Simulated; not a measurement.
In LDA in a plane-wave PAW code, ZrSe₂ in the CdI2 type structure (P-3m1) relaxes to a = 3.694 Å, c = 5.947 Å. Zr has 6 nearest neighbours from 2.66 Å (octahedral); Se has 3 nearest neighbours from 2.66 Å (trigonal pyramidal). Its formation energy from the elements is -1.35 eV/atom, with no fitted shifts.

Electronic character: metallic (no gap). Gap from LDA with spin–orbit coupling: none (metallic).

An equation-of-state fit gives a bulk modulus of 32.6 GPa. Bader charges are Zr +1.79, Se -0.89 e.

Measured, for comparison: gap (eV) 1.18 [fundamental, indirect; temperature not stated; sources disagree; as given in Miłosz Rybak, Tomasz Woźniak, Magdalena Birowska et al., Nanomaterials (2022), arXiv:2210.12074] against 0.00 (0.00 with spin–orbit coupling); a (Å) 3.770 [temperature not stated; as given in Torbjörn Björkman, The Journal of Chemical Physics (2014), arXiv:1406.2436] against 3.694; c (Å) 6.122 [temperature not stated; as given in Torbjörn Björkman, The Journal of Chemical Physics (2014), arXiv:1406.2436] against 5.947. The calculation is for a static lattice.

The cell was relaxed with LDA under the symmetry of its start. The run is not spin-polarised. A crystal of weakly bound layers computed without a dispersion correction: the cell and the soft elastic constants depend strongly on that. The references are the lowest solids computed at this level, not always the standard phases. Scalar-relativistic: spin–orbit coupling is off unless named, which matters more the heavier the elements.

Potentials: the later of the program's two PAW sets.
